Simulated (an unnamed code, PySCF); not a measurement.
Rock-salt NaCl, lattice parameter a

Reference value: 5.569 Å (measured, static lattice: zero-point anharmonic expansion removed; as tabulated in Mejia-Rodriguez and Trickey (2018), arXiv:1807.09216).

### Question
Which of these levels comes closest to the reference?
(A) Hartree–Fock (unnamed code)
(B) r²SCAN (unnamed code)
(C) HSE06 (unnamed code)

### Answer
B, r²SCAN (unnamed code)

| level (code) | value (Å) | error (%) |
|---|---|---|
| r²SCAN (unnamed code) | 5.608 | +0.70 |
| HSE06 (unnamed code) | 5.653 | +1.51 |
| Hartree–Fock (unnamed code) | 5.776 | +3.72 |
| CCSD (PySCF) | 5.626 ± 0.02 | +1.02 |

Of the three levels in the question r²SCAN (+0.70 %) comes nearest and Hartree–Fock (+3.72 %) misses by most. CCSD is left out of the ranking, since its bar takes in r²SCAN's value and the two can't be put in order. Within 2 %: r²SCAN, HSE06, CCSD. All 4 levels lie above the reference.

A ± on a computed value is a rough bar: the spread of its extrapolation, a floor set from checks against published values, or a statistical error. Cutoffs and k meshes differ between the levels. The unnamed code's density-functional and Hartree–Fock values are scalar-relativistic unless marked +SOC, with PAW data made under PBE.

Differences are worked out from the printed values.
